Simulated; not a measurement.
In plane-wave PAW PBEsol, Mg in the hcp (Mg type) structure (P6_3/mmc) relaxes to a = 3.189 Å, c = 5.109 Å. Mg has 12 nearest neighbours from 3.15 Å (anticuboctahedral).

Electronic character: metallic (no gap).

The bulk modulus is 37.2 GPa. The relaxed-ion elastic constants in GPa are C11 = 63.4, C12 = 26.2, C13 = 21.6, C33 = 72.0, C44 = 19.4. The elastic constants imply a Debye temperature near 392 K.

Measured, for comparison: V (Å³/atom) 22.65 [static lattice; 0 K; as given in K. Lejaeghere, V. Van Speybroeck, G. Van Oost et al., Critical reviews in solid state and materials sciences (2013), arXiv:1204.2733] against 22.50; B₀ (GPa) 38.6 [static lattice; 0 K; as given in K. Lejaeghere, V. Van Speybroeck, G. Van Oost et al., Critical reviews in solid state and materials sciences (2013), arXiv:1204.2733] against 37.2; C11 (GPa) 63.5 [0 K or low temperature; 0 K; as given in arXiv:2305.03577] against 63.4. The calculation is for a static lattice.

The PBEsol relaxation kept the symmetry of its start. As this level gives no gap, shear constants depend on the k-mesh and smearing (Fermi–Dirac, 0.1 eV here). Axis ratios of metals converge slowly with the k-mesh, so a and c are less sure than the volume. On the denser mesh and wider smearing of the elastic run this cell carries a stress of 0.5 GPa.

Potentials: the later of the program's two PAW sets.
